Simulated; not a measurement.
Property card for Ba

Ba:
```cif
data_Ba
_chemical_formula_sum 'Ba1'
_space_group_name_H-M_alt 'P 1'
_space_group_IT_number 1
_cell_length_a 4.75720
_cell_length_b 4.12150
_cell_length_c 4.12033
_cell_angle_alpha 70.508
_cell_angle_beta 54.758
_cell_angle_gamma 54.734
loop_
_space_group_symop_operation_xyz
  'x, y, z'
loop_
_atom_site_label
_atom_site_type_symbol
_atom_site_fract_x
_atom_site_fract_y
_atom_site_fract_z
_atom_site_occupancy
Ba1 Ba 0.50000 0.50000 0.50000 1
```

Space group Im-3m (No. 229), bcc (W type); conventional cell a = b = c = 4.758 Å, α = β = γ = 90.00°.

Method: LDA in a plane-wave PAW code. Structure relaxed to zero pressure with the same functional. Other levels are named where they apply.

**Cell and energy**

```
Quantity              Value
---------------  ----------
Volume per atom    53.87 Å³
Density          4.23 g/cm³
```

**Electronic structure**

```
Property                                                                    Value
------------------------------------  -------------------------------------------
Electronic character                                            metallic (no gap)
Density of states at the Fermi level  1.2 states/eV per atom (mean over ±0.08 eV)
```

**Mechanics**

```
Property                                                                      Result
--------------------------------------------  --------------------------------------
Bulk modulus (Birch–Murnaghan fit)                                          10.3 GPa
Pressure derivative B′                                                           2.9
Mechanical stability                          stable (all eigenvalues of C positive)
Hill bulk and shear moduli                                          10.1 and 6.7 GPa
Young's modulus                                                             16.4 GPa
Poisson's ratio                                                                 0.23
Debye temperature from the elastic constants                                   110 K
```

Measured values beside these (the calculation is for a static lattice, so differences also hold thermal and zero-point effects unless the basis says static lattice):

| quantity | measured | LDA | basis and source |
|---|---|---|---|
| a (Å) | 4.995 | 4.758 | static lattice; 0 K; as given in Gábor I. Csonka, John P. Perdew, Adrienn Ruzsinszky et al., Physical Review B (2009), arXiv:0903.4037 |
| B₀ (GPa) | 9.3 | 10.3 | static lattice; 0 K; corrected for temperature and zero-point phonon effects; as given in H. Levämäki, M. P. J. Punkkinen, K. Kokko et al., Physical Review B (2014), arXiv:1402.3671 |

Symmetry was held in the LDA relaxation. The volume lies 14 % below the measured one (static lattice; 0 K; as given in Gábor I. Csonka, John P. Perdew, Adrienn Ruzsinszky et al., Physical Review B (2009), arXiv:0903.4037). As this level gives no gap, shear constants depend on the k-mesh and smearing (Fermi–Dirac, 0.1 eV here). Point labels and valley counts follow the cell and symmetry of the run, lower than the named group. Scalar-relativistic: spin–orbit coupling is off unless named, which matters more the heavier the elements.

Potentials: the later of the program's two PAW sets.
